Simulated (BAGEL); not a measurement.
**PBE0/cc-pVDZ (density fitting with cc-pvqz-jkfit) run of C5H5N (pyridine)**

What is the energy change on altering one bond length of C5H5N (pyridine) at PBE0/cc-pVDZ (density fitting with cc-pvqz-jkfit)? 

The calculation is run with BAGEL 1.2.2.

1 further run of the same task is left out (set aside as unsound or not needed).

**Measured values to compare with.**

From NIST CCCBDB, for the gas: dipole moment 2.19 D.

The runs below are set against these values where they give the same quantity.

**1. The structure to begin with**

The species is C5H5N (11 atoms), meant as a singlet with charge 0. SMILES: `c1ccncc1`. The shape is that of a PBE0-D4/def2-TZVP optimisation.

Bond lengths: C1–C2 1.385 Å, C2–C3 1.387 Å, C3–N4 1.328 Å, N4–C5 1.328 Å, C1–C6 1.385 Å, C5–C6 1.387 Å, C1–H7 1.084 Å, C2–H8 1.083 Å, C3–H9 1.087 Å, C5–H10 1.087 Å, C6–H11 1.083 Å. Some angles: C1–C2–C3 118.4°, C2–C1–C6 118.5°, C2–C3–N4 123.7°, C3–N4–C5 117.3°, N4–C5–C6 123.7°, C1–C6–C5 118.4°, C1–C2–H8 121.3°, C3–C2–H8 120.3°, C2–C1–H7 120.7°, C6–C1–H7 120.7°.

**2. The energy at PBE0/cc-pVDZ (density fitting with cc-pvqz-jkfit)**

input.json

```json
{ "bagel": [

{
  "title": "molecule",
  "basis": "cc-pvdz.json",
  "df_basis": "cc-pvqz-jkfit",
  "angstrom": true,
  "geometry": [
    { "atom": "C", "xyz": [      -0.667720,      -0.765770,      -0.614490 ] },
    { "atom": "C", "xyz": [      -0.421430,      -0.964970,       0.733820 ] },
    { "atom": "C", "xyz": [       0.365230,      -0.040170,       1.405070 ] },
    { "atom": "N", "xyz": [       0.898380,       1.030300,       0.826760 ] },
    { "atom": "C", "xyz": [       0.654450,       1.209600,      -0.466670 ] },
    { "atom": "C", "xyz": [      -0.117950,       0.346400,      -1.230180 ] },
    { "atom": "H", "xyz": [      -1.277400,      -1.465020,      -1.175580 ] },
    { "atom": "H", "xyz": [      -0.829020,      -1.819610,       1.260330 ] },
    { "atom": "H", "xyz": [       0.577170,      -0.167840,       2.463300 ] },
    { "atom": "H", "xyz": [       1.099920,       2.091180,      -0.919930 ] },
    { "atom": "H", "xyz": [      -0.281610,       0.545900,      -2.282410 ] }
  ]
},

{ "title": "ks", "xc_func": "pbe0" },

{ "title": "print", "file": "orbitals.molden", "orbitals": true }

]}
```

The basis set cc-pVDZ is read from a file made from the Basis Set Exchange's data (not shown).

On the command line:

```bash
$ BAGEL_NUM_THREADS=1 BAGEL input.json > input.out
```

The log of the run:

```text
* using 1 threads per process

  ===============================================================
  ===============================================================

  *** Geometry ***

  { "atom" : "C", "xyz" : [     -1.261808,     -1.447096,     -1.161218 ] },
  { "atom" : "C", "xyz" : [     -0.796387,     -1.823529,      1.386719 ] },
  { "atom" : "C", "xyz" : [      0.690185,     -0.075910,      2.655197 ] },
  { "atom" : "N", "xyz" : [      1.697692,      1.946985,      1.562350 ] },
  { "atom" : "C", "xyz" : [      1.236731,      2.285813,     -0.881878 ] },
  { "atom" : "C", "xyz" : [     -0.222893,      0.654601,     -2.324703 ] },
  { "atom" : "H", "xyz" : [     -2.413936,     -2.768487,     -2.221524 ] },
  { "atom" : "H", "xyz" : [     -1.566621,     -3.438565,      2.381679 ] },
  { "atom" : "H", "xyz" : [      1.090693,     -0.317172,      4.654962 ] },
  { "atom" : "H", "xyz" : [      2.078548,      3.951757,     -1.738416 ] },
  { "atom" : "H", "xyz" : [     -0.532166,      1.031601,     -4.313130 ] },

  Number of auxiliary basis functions:      891

  Since a DF basis is specified, we compute 2- and 3-index integrals:
    o Being stored without compression. Storage requirement is 0.085 GB

  Number of basis functions:      109
  Number of electrons      :       42

    * METHOD: MOLECULE                             0.97

  *** Kohn-Sham DFT ***

    * Removing 23410 points whose weight is below 1.00e-10
    * Grid points: 140556

  === Nuclear Repulsion ===
   207.1817992313

       - DIIS with orbital gradients will be used.

  === KS iteration (pbe0 / cc-pvdz.json) ===
      0       -209.13071553          0.11955247           0.71
      1       -196.32739839          0.16013932           0.68
      2       -171.50481466          0.16176527           0.68
      3       -214.16649030          0.17434487           0.69
      4       -247.22229930          0.03431010           0.68
      5       -247.43370770          0.02723053           0.67
      6       -247.97650294          0.00618919           0.68
      7       -247.99873874          0.00324710           0.68
      8       -248.00602362          0.00090388           0.67
      9       -248.00668133          0.00007257           0.67
     10       -248.00668278          0.00006259           0.67
     11       -248.00668631          0.00000875           0.68
     12       -248.00668638          0.00000214           0.67
     13       -248.00668638          0.00000194           0.68
     14       -248.00668638          0.00000068           0.68
     15       -248.00668638          0.00000018           0.68
     16       -248.00668638          0.00000010           0.68
     17       -248.00668638          0.00000002           0.68
     18       -248.00668638          0.00000001           0.67
    * SCF iteration converged.

    * Permanent dipole moment:
           (    0.454629,     0.521406,     0.418393) a.u.

    * METHOD: KS                                  13.88

    * METHOD: PRINT                                0.02

  ===============================================================
```

Wall time 15 s (1 thread of Arm Neoverse V2, shared host); peak memory 0.71 GiB.

**3. The distorted shape**

input.json

```json
{ "bagel" : [

{
  "title" : "molecule",
  "basis" : "cc-pvdz.json",
  "df_basis" : "cc-pvqz-jkfit",
  "angstrom" : true,
  "geometry" : [
    { "atom" : "C", "xyz" : [   -0.463924,   -0.338448,   -0.877746 ] },
    { "atom" : "C", "xyz" : [   -0.217634,   -0.537648,    0.470564 ] },
    { "atom" : "C", "xyz" : [    0.569026,    0.387152,    1.141814 ] },
    { "atom" : "N", "xyz" : [    1.102176,    1.457622,    0.563504 ] },
    { "atom" : "C", "xyz" : [    0.858246,    1.636922,   -0.729926 ] },
    { "atom" : "C", "xyz" : [    0.085846,    0.773722,   -1.493436 ] },
    { "atom" : "H", "xyz" : [   -1.073604,   -1.037698,   -1.438836 ] },
    { "atom" : "H", "xyz" : [   -0.829020,   -1.819610,    1.260330 ] },
    { "atom" : "H", "xyz" : [    0.780966,    0.259482,    2.200044 ] },
    { "atom" : "H", "xyz" : [    1.303716,    2.518502,   -1.183186 ] },
    { "atom" : "H", "xyz" : [   -0.077814,    0.973222,   -2.545666 ] }
  ]
},
{ "title" : "ks", "xc_func" : "pbe0" },
{ "title" : "print", "file" : "orbitals.molden", "orbitals" : true }

]}
```

The basis set cc-pVDZ is read from a file made from the Basis Set Exchange's data (not shown).

On the command line:

```bash
$ BAGEL_NUM_THREADS=1 BAGEL input.json > input.out
```

The log of the run:

```text
* using 1 threads per process

  ===============================================================
  ===============================================================

  *** Geometry ***

  { "atom" : "C", "xyz" : [     -0.876689,     -0.639574,     -1.658700 ] },
  { "atom" : "C", "xyz" : [     -0.411269,     -1.016007,      0.889237 ] },
  { "atom" : "C", "xyz" : [      1.075303,      0.731611,      2.157716 ] },
  { "atom" : "N", "xyz" : [      2.082811,      2.754506,      1.064868 ] },
  { "atom" : "C", "xyz" : [      1.621850,      3.093334,     -1.379360 ] },
  { "atom" : "C", "xyz" : [      0.162225,      1.462123,     -2.822185 ] },
  { "atom" : "H", "xyz" : [     -2.028818,     -1.960965,     -2.719006 ] },
  { "atom" : "H", "xyz" : [     -1.566621,     -3.438565,      2.381679 ] },
  { "atom" : "H", "xyz" : [      1.475812,      0.490350,      4.157481 ] },
  { "atom" : "H", "xyz" : [      2.463666,      4.759279,     -2.235897 ] },
  { "atom" : "H", "xyz" : [     -0.147047,      1.839123,     -4.810612 ] },

  Number of auxiliary basis functions:      891

  Since a DF basis is specified, we compute 2- and 3-index integrals:
    o Being stored without compression. Storage requirement is 0.085 GB

  Number of basis functions:      109
  Number of electrons      :       42

    * METHOD: MOLECULE                             0.98

  *** Kohn-Sham DFT ***

    * Removing 22816 points whose weight is below 1.00e-10
    * Grid points: 141150

  === Nuclear Repulsion ===
   205.2328340455

       - DIIS with orbital gradients will be used.

  === KS iteration (pbe0 / cc-pvdz.json) ===
      0       -209.18636183          0.11783764           0.71
      1       -193.90156484          0.15742258           0.67
      2       -181.81419531          0.17906909           0.67
      3       -230.38957403          0.12412402           0.67
      4       -228.95217938          0.12931569           0.67
      5       -247.18950214          0.02677372           0.67
      6       -247.60368845          0.01972755           0.67
      7       -247.81892023          0.01219633           0.68
      8       -247.91959158          0.00331126           0.67
      9       -247.92333548          0.00272485           0.67
     10       -247.92901234          0.00028438           0.67
     11       -247.92907067          0.00011445           0.67
     12       -247.92907996          0.00003844           0.67
     13       -247.92908089          0.00002028           0.67
     14       -247.92908123          0.00000488           0.68
     15       -247.92908124          0.00000408           0.66
     16       -247.92908125          0.00000134           0.67
     17       -247.92908125          0.00000070           0.67
     18       -247.92908125          0.00000029           0.67
     19       -247.92908125          0.00000031           0.67
     20       -247.92908125          0.00000007           0.67
     21       -247.92908125          0.00000003           0.68
     22       -247.92908125          0.00000001           0.68
     23       -247.92908125          0.00000001           0.67
    * SCF iteration converged.

    * Permanent dipole moment:
           (    0.379028,     0.358923,     0.525309) a.u.

    * METHOD: KS                                  17.14

    * METHOD: PRINT                                0.02

  ===============================================================
```

Run time: 19 s. Hardware: 1 thread of Arm Neoverse V2, shared host; peak memory 0.71 GiB.

**4. Results**

At PBE0/cc-pVDZ (density fitting with cc-pvqz-jkfit):

```
                                                         quantity          value
                                        first shape: total energy  -248.00669 Eh
                                       first shape: dipole moment         2.05 D
                                         first shape: HOMO energy       -7.22 eV
                                         first shape: LUMO energy       -0.57 eV
                                       first shape: HOMO–LUMO gap        6.66 eV
                                    distorted shape: total energy  -247.92908 Eh
                                   distorted shape: dipole moment         1.88 D
                                     distorted shape: HOMO energy       -7.36 eV
                                     distorted shape: LUMO energy       -0.68 eV
                                   distorted shape: HOMO–LUMO gap        6.68 eV
energy change with the C2–H8 bond stretched from 1.083 to 1.625 Å       2.112 eV
```

In words: With the C2–H8 bond stretched from 1.083 to 1.625 Å the energy rises by 2.11 eV (204 kJ/mol). The first shape isn't relaxed at this level, so the change isn't measured from a minimum. The measured dipole moment is 2.19 D (NIST CCCBDB); the computed value is 0.14 D (6 %) too low.
